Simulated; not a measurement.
# SiP+ (triplet): the correlation ladder at distance Si1–P2 = 3.135 Å, 6-31G, part 2 of 2

Gaussian basis; 6-31G, core rule «outside noble gas», up to 10 orbitals frozen. The steps go on from the part before.

**11. CCSDTQ on UHF**

in.yaml

```yaml
crystal:
  periodic: [false, false, false]
  atoms:
    - {symbol: Si, position_ang: [0.000000, 0.000000, 0.000000]}
    - {symbol: P, position_ang: [0.000000, 0.000000, 3.135000]}
basis:
  gaussian: {orbitals: 6-31G}
total_charge: 1
magnetization: {spin_polarized: true, initial_magnetization: 2}
correlation: {method: ccsdtq, electrons: outside_noble_gas}
```

On the command line:

```bash
> dft run in.yaml --threads 1 --pin off --events-out ev --progress --plain --max-ram 2393MiB
```

The log of the run, shortened:

```text
Functional definition: HF
  name "HF"
  cite "Fock, Z. Phys. 61, 126 (1930) doi:10.1007/BF01340294"
  parent pbe
[...]
489 factors; integrals over basis functions are off by at most 7.3e-8 eV
[...]
mean field -17122.66908294 eV, -629.2464826359 hartree, gradient 9.8e-7 eV, S^2 2.994693; 28 other end points of the search recorded, 0 dependent functions left out
determinant -17122.66908294 eV, -629.2464826359 hartree, with singles and doubles -17124.07825082 eV, -629.2982686004 hartree
determinant -17122.50393719 eV, -629.2404136419 hartree, with singles and doubles -17124.23514653 eV, -629.3040344116 hartree
determinant -17121.60342787 eV, -629.2073205344 hartree, with singles and doubles -17123.99950904 eV, -629.2953748935 hartree
determinant -17121.57841506 eV, -629.2064013309 hartree, with singles and doubles -17123.60216211 eV, -629.2807726631 hartree
[...]
determinant -17122.50393719 eV, -629.2404136419 hartree, with singles and doubles -17124.27899276 eV, -629.3056457309 hartree
determinant -17121.60342787 eV, -629.2073205344 hartree, with singles and doubles -17124.22426013 eV, -629.3036343438 hartree
determinant -17121.56965264 eV, -629.2060793177 hartree, with singles and doubles -17124.24514401 eV, -629.3044018123 hartree
determinant -17121.56560898 eV, -629.2059307162 hartree, with singles and doubles -17124.23512646 eV, -629.3040336741 hartree
10 core orbitals not correlated: weight in the atoms' cores, before any rotation towards them, 1.000 or more for the frozen orbitals, at most 0.000 for the correlated occupied ones
reference -17122.50393719 eV, -629.2404136419 hartree; 5, 3 occupied and 11, 13 virtual orbitals, 489 factors
second order -0.96261154 eV of doubles, -0.00000000 eV of singles
cycle   1  -1.29045603 eV  change   -3.3e-1 eV  update   7.3e-2
[...]
cycle  41  -1.85786852 eV  change    2.1e-7 eV  update   2.4e-7
Total energy: -17124.36180571 eV, -629.3086890506 hartree
```

Run time: 28 s. Hardware: 1 thread of Arm Neoverse V2, shared host.

From the report: ⟨S²⟩ of the determinant 2.730 (pure triplet: 2.00); correlation -1.8579 eV; T1 0.090; largest double amplitude 0.31. The determinant is far from a pure spin state, so its energy mixes those of several spin states (harmless only where they are near-degenerate, as at dissociation).

**12. CASSCF and MRCISD+Q, 4 electrons in 4 orbitals**

in.yaml

```yaml
crystal:
  periodic: [false, false, false]
  atoms:
    - {symbol: Si, position_ang: [0.000000, 0.000000, 0.000000]}
    - {symbol: P, position_ang: [0.000000, 0.000000, 3.135000]}
basis:
  gaussian: {orbitals: 6-31G}
total_charge: 1
magnetization: {spin_polarized: false, initial_magnetization: 2}
correlation: {method: fic_mrcisd_q, electrons: outside_noble_gas, active_space: {window: {electrons: 4, orbitals: 4}}}
```

The command is unchanged.

The log of the run, shortened:

```text
Functional definition: HF
  name "HF"
  cite "Fock, Z. Phys. 61, 126 (1930) doi:10.1007/BF01340294"
  parent pbe
[...]
280 factors; integrals over basis functions are off by at most 1.2e-4 eV
[...]
mean field -17121.58128090 eV, -629.2065066485 hartree, gradient 1.6e-6 eV, S^2 2.000000; 13 other end points of the search recorded, 0 dependent functions left out
reference -17121.58128090 eV, -629.2065066485 hartree; 15, 13 occupied and 11, 13 virtual orbitals, 280 factors
state -17122.81071518 eV, -629.2516875247 hartree
contracted CI cycle   1: correlation 0.00000000 eV, 0.0000000000 hartree, residual 6.29e0 eV
contracted CI cycle   2: correlation -1.36855597 eV, -0.0502935041 hartree, residual 1.24e0 eV
contracted CI cycle   3: correlation -1.42930800 eV, -0.0525261001 hartree, residual 3.82e-1 eV
contracted CI cycle   4: correlation -1.43661273 eV, -0.0527945440 hartree, residual 2.05e-1 eV
[...]
contracted CI cycle   9: correlation -2.10952214 eV, -0.0775235087 hartree, residual 1.83e-2 eV
contracted CI cycle  10: correlation -2.10953579 eV, -0.0775240102 hartree, residual 6.43e-3 eV
contracted CI cycle  11: correlation -2.10953741 eV, -0.0775240699 hartree, residual 2.41e-3 eV
contracted CI cycle  12: correlation -2.10953765 eV, -0.0775240789 hartree, residual 1.14e-3 eV
contracted CI cycle  13: correlation -2.10953772 eV, -0.0775240811 hartree, residual 5.02e-4 eV
state -17121.96308964 eV, -629.2205378609 hartree; corrected -17124.48333341 eV, -629.3131551111 hartree
state -17121.96308964 eV, -629.2205378609 hartree; corrected -17124.48333341 eV, -629.3131551111 hartree
the orbitals are reached from a further start. From the first start the search ends at -17122.81071111 eV, -629.2516873752 hartree
WARN: the results are in doubt because another end's mean lies 0.848 eV lower, and its corrected mean 0.128 eV higher
Total energy: -17124.48333341 eV, -629.3131551111 hartree
In doubt: another end's mean lies 0.848 eV lower, and its corrected mean 0.128 eV higher
```

Wall time 1.6 s (1 thread of Arm Neoverse V2, shared host).

From the report: 8 determinants; active occupations 1.96, 1.00, 1.00, 0.04. Mind the lines of doubt at the end of the log.

**13. CASSCF and NEVPT2, 4 electrons in 4 orbitals**

Changes to in.yaml since step 12:

```diff
@@ -9,2 +9,2 @@
 magnetization: {spin_polarized: false, initial_magnetization: 2}
-correlation: {method: fic_mrcisd_q, electrons: outside_noble_gas, active_space: {window: {electrons: 4, orbitals: 4}}}
+correlation: {method: sc_nevpt2, electrons: outside_noble_gas, active_space: {window: {electrons: 4, orbitals: 4}}}
```

Launched as before.

The log of the run, shortened:

```text
Functional definition: HF
  name "HF"
  cite "Fock, Z. Phys. 61, 126 (1930) doi:10.1007/BF01340294"
  parent pbe
[...]
280 factors; integrals over basis functions are off by at most 1.2e-4 eV
[...]
mean field -17121.58128090 eV, -629.2065066485 hartree, gradient 1.6e-6 eV, S^2 2.000000; 13 other end points of the search recorded, 0 dependent functions left out
reference -17121.58128090 eV, -629.2065066485 hartree; 15, 13 occupied and 11, 13 virtual orbitals, 280 factors
state -17122.81071518 eV, -629.2516875247 hartree
state -17122.81071518 eV, -629.2516875247 hartree; corrected -17123.74872651 eV, -629.2861588055 hartree
state -17121.96308964 eV, -629.2205378609 hartree
state -17121.96308964 eV, -629.2205378609 hartree; corrected -17123.28281952 eV, -629.2690370392 hartree
state -17122.81071518 eV, -629.2516875247 hartree; corrected -17123.74872651 eV, -629.2861588055 hartree
Total energy: -17123.74872651 eV, -629.2861588055 hartree
```

Wall time 1.1 s (1 thread of Arm Neoverse V2, shared host).

From the report: 10 determinants; active occupations 1.69, 1.00, 1.00, 0.31.

**14. CASSCF and MRCISD+Q, 8 electrons in 8 orbitals**

in.yaml

```yaml
crystal:
  periodic: [false, false, false]
  atoms:
    - {symbol: Si, position_ang: [0.000000, 0.000000, 0.000000]}
    - {symbol: P, position_ang: [0.000000, 0.000000, 3.135000]}
basis:
  gaussian: {orbitals: 6-31G}
total_charge: 1
magnetization: {spin_polarized: false, initial_magnetization: 2}
correlation: {method: fic_mrcisd_q, electrons: outside_noble_gas, active_space: {window: {electrons: 8, orbitals: 8}, shells: [{species: P, l: s, shell: 3}, {species: P, l: p, shell: 3}, {species: Si, l: s, shell: 3}, {species: Si, l: p, shell: 3}]}}
```

Same command.

The log of the run, shortened:

```text
Functional definition: HF
  name "HF"
  cite "Fock, Z. Phys. 61, 126 (1930) doi:10.1007/BF01340294"
  parent pbe
[...]
489 factors; integrals over basis functions are off by at most 7.3e-8 eV
[...]
mean field -17121.58132867 eV, -629.2065084039 hartree, gradient 2.5e-6 eV, S^2 2.000000; 13 other end points of the search recorded, 0 dependent functions left out
reference -17121.58132867 eV, -629.2065084039 hartree; 15, 13 occupied and 11, 13 virtual orbitals, 489 factors
state -17123.67544131 eV, -629.2834656241 hartree
contracted CI cycle   1: correlation 0.00000000 eV, 0.0000000000 hartree, residual 4.82e0 eV
contracted CI cycle   2: correlation -0.63724414 eV, -0.0234182904 hartree, residual 8.98e-1 eV
contracted CI cycle   3: correlation -0.65905416 eV, -0.0242197936 hartree, residual 1.61e-1 eV
contracted CI cycle   4: correlation -0.65980347 eV, -0.0242473301 hartree, residual 3.29e-2 eV
contracted CI cycle   5: correlation -0.65983335 eV, -0.0242484282 hartree, residual 7.52e-3 eV
contracted CI cycle   6: correlation -0.65983489 eV, -0.0242484849 hartree, residual 1.64e-3 eV
contracted CI cycle   7: correlation -0.65983496 eV, -0.0242484877 hartree, residual 3.54e-4 eV
state -17123.67544131 eV, -629.2834656241 hartree; corrected -17124.34880934 eV, -629.3082114429 hartree
Total energy: -17124.34880934 eV, -629.3082114429 hartree
Checks for a lower state left out: starts, orbital_swaps
```

Run time: 3.4 s. Hardware: 1 thread of Arm Neoverse V2, shared host.

From the report: 1,184 determinants; active occupations 2.00, 1.93, 1.72, 0.99, 0.99, 0.28, 0.05, 0.05.

**15. CASSCF and NEVPT2, 8 electrons in 8 orbitals**

in.yaml

```yaml
crystal:
  periodic: [false, false, false]
  atoms:
    - {symbol: Si, position_ang: [0.000000, 0.000000, 0.000000]}
    - {symbol: P, position_ang: [0.000000, 0.000000, 3.135000]}
basis:
  gaussian: {orbitals: 6-31G}
total_charge: 1
magnetization: {spin_polarized: false, initial_magnetization: 2}
correlation: {method: sc_nevpt2, electrons: outside_noble_gas, active_space: {window: {electrons: 8, orbitals: 8}, shells: [{species: P, l: s, shell: 3}, {species: P, l: p, shell: 3}, {species: Si, l: s, shell: 3}, {species: Si, l: p, shell: 3}]}}
```

The command is unchanged.

The log of the run, shortened:

```text
Functional definition: HF
  name "HF"
  cite "Fock, Z. Phys. 61, 126 (1930) doi:10.1007/BF01340294"
  parent pbe
[...]
489 factors; integrals over basis functions are off by at most 7.3e-8 eV
[...]
mean field -17121.58132867 eV, -629.2065084039 hartree, gradient 2.5e-6 eV, S^2 2.000000; 13 other end points of the search recorded, 0 dependent functions left out
reference -17121.58132867 eV, -629.2065084039 hartree; 15, 13 occupied and 11, 13 virtual orbitals, 489 factors
state -17123.67544131 eV, -629.2834656241 hartree
state -17123.67544131 eV, -629.2834656241 hartree; corrected -17124.14017948 eV, -629.3005444367 hartree
Total energy: -17124.14017948 eV, -629.3005444367 hartree
Checks for a lower state left out: starts, orbital_swaps
```

Run time: 2.9 s. Hardware: 1 thread of Arm Neoverse V2, shared host.

From the report: 1,184 determinants; active occupations 2.00, 1.93, 1.72, 0.99, 0.99, 0.28, 0.05, 0.05.

**16. Full CI**

in.yaml

```yaml
crystal:
  periodic: [false, false, false]
  atoms:
    - {symbol: Si, position_ang: [0.000000, 0.000000, 0.000000]}
    - {symbol: P, position_ang: [0.000000, 0.000000, 3.135000]}
basis:
  gaussian: {orbitals: 6-31G}
total_charge: 1
magnetization: {spin_polarized: false, initial_magnetization: 2}
correlation: {method: fci, electrons: outside_noble_gas}
```

Same command.

The log of the run, shortened:

```text
Functional definition: HF
  name "HF"
  cite "Fock, Z. Phys. 61, 126 (1930) doi:10.1007/BF01340294"
  parent pbe
[...]
489 factors; integrals over basis functions are off by at most 7.3e-8 eV
[...]
mean field -17121.58132867 eV, -629.2065084039 hartree, gradient 2.5e-6 eV, S^2 2.000000; 13 other end points of the search recorded, 0 dependent functions left out
[...]
determinant -17121.58132867 eV, -629.2065084039 hartree, with singles and doubles -17124.24774796 eV, -629.3044975054 hartree
determinant -17121.03297883 eV, -629.1863569192 hartree, with singles and doubles -17122.90615022 eV, -629.2551946979 hartree
determinant -17120.90227923 eV, -629.1815537975 hartree, with singles and doubles -17122.86006274 eV, -629.2535010142 hartree
unrestricted determinant -17122.66908294 eV, -629.2464826359 hartree, S^2 2.9947
10 core orbitals not correlated: weight in the atoms' cores, before any rotation towards them, 1.000 or more for the frozen orbitals, at most 0.000 for the correlated occupied ones
reference -17121.58132867 eV, -629.2065084039 hartree; 5, 3 occupied and 11, 13 virtual orbitals, 489 factors
state -17124.36170312 eV, -629.3086852804 hartree
Total energy: -17124.36170312 eV, -629.3086852804 hartree
```

Wall time 10 s (1 thread of Arm Neoverse V2, shared host).

From the report: 827,648 determinants, symmetry A2.

**17. Natural occupations**

Natural occupations of the FCI state about the gap (report; correlated orbitals 1 to 10): 1.980, 1.924, 1.737, 0.981, 0.981, 0.260, 0.053, 0.053, 0.007, 0.005. The count of effectively unpaired electrons, Σ n²(2 − n)², is 2.46; a single determinant of this spin has 2.

**18. The ladder**

The yardstick is full CI for this spin, exact in this basis with these frozen cores. Rows without a time come out of other runs: HF, MP2 and CCSD of CCSD(T), CCSDT of CCSDT(Q), CASSCF and MRCISD of the multireference runs. The times of RCCSD(T), UCCSD(T) include forces.

Differences are taken before rounding.

| method | energy from the lowest RHF (meV) | from FCI (meV) | time |
| --- | --- | --- | --- |
| RHF | 0.0 | +2780.4 |  |
| RMP2 | -1636.0 | +1144.4 |  |
| UMP2 | -1885.2 | +895.2 |  |
| CISD | -2454.3 | +326.1 | 1.1 s |
| RCCSD | -2671.3 | +109.1 |  |
| UCCSD | -2697.7 | +82.8 |  |
| RCCSD(T) | -2736.8 | +43.6 | 3 s |
| UCCSD(T) | -2746.2 | +34.2 | 3.8 s |
| BCCD(T) | -2728.4 | +52.0 | 2.9 s |
| RCCSDT | -2769.1 | +11.3 |  |
| UCCSDT | -2774.7 | +5.7 |  |
| CISDTQ | -2772.3 | +8.1 | 3.4 s |
| RCCSDT(Q) | -2780.4 | 0.0 | 5.5 s |
| UCCSDT(Q) | -2781.7 | -1.3 | 6.5 s |
| RCCSDTQ | -2780.2 | +0.2 | 23 s |
| UCCSDTQ | -2780.5 | -0.1 | 28 s |
| CASSCF pair | -1229.4 | +1551.0 |  |
| NEVPT2 pair | -2167.4 | +613.0 | 1.1 s |
| CASSCF valence | -2094.2 | +686.3 |  |
| NEVPT2 valence | -2558.9 | +221.5 | 2.9 s |
| MRCISD valence | -2754.0 | +26.4 |  |
| MRCISD+Q valence | -2767.5 | +12.9 | 3.4 s |
| FCI | -2780.4 | 0 | 10 s |

Among the levels timed on like hardware and quicker than the yardstick, those that no quicker one beats, quickest first: CISD (1.1 s, +326.1 meV); NEVPT2 valence (2.9 s, +221.5 meV); BCCD(T) (2.9 s, +52.0 meV); RCCSD(T) (3 s, +43.6 meV); MRCISD+Q valence (3.4 s, +12.9 meV); CISDTQ (3.4 s, +8.1 meV); RCCSDT(Q) (5.5 s, 0.0 meV).

Not comparable, so not listed: CASSCF and MRCISD+Q, 4 electrons in 4 orbitals (they don't share determinant, frozen orbitals or solution with the rows shown, or repeat one).

Left out of the table: UHF (another determinant or state than the rows shown).

**19. Outcome**

The summary covers parts 1 to 2.

| quantity | value |
| --- | --- |
| FCI below the RHF energy | -2.7804 eV |
| RMP2 from FCI | +1144.4 meV |
| UMP2 from FCI | +895.2 meV |
| RCCSD from FCI | +109.1 meV |
| RCCSD(T) from FCI | +43.6 meV |
| UCCSD(T) from FCI | +34.2 meV |
| RCCSDT(Q) from FCI | 0.0 meV |
| UCCSDT(Q) from FCI | -1.3 meV |
| NEVPT2 pair from FCI | +613.0 meV |
| NEVPT2 valence from FCI | +221.5 meV |
| MRCISD+Q valence from FCI | +12.9 meV |
| levels within 1 kcal/mol (43 meV) | UCCSD(T), RCCSDT, UCCSDT, CISDTQ, RCCSDT(Q), UCCSDT(Q), RCCSDTQ, UCCSDTQ, MRCISD valence, MRCISD+Q valence |
| T1 diagnostic | 0.078 |
| effectively unpaired electrons | 2.46 |

In words: RCCSD(T) misses by +43.6 meV, 1.6 % of the correlation energy. The occupations show some static correlation. Of the multireference levels listed MRCISD+Q valence comes nearest in total energy (+12.9 meV), which doesn't show that its space is the better one. Coupled cluster took another determinant than the lowest Hartree-Fock one. These misses are within one basis, not against nature; the frozen cores of restricted and unrestricted runs differ, which can shift their rows.

RCCSDT(Q) reaches 0.0 meV from the reference in 5.5 s, where FCI took 10 s; the quickest level in the cost chart, CISD, takes 1.1 s and misses by 326.1 meV.
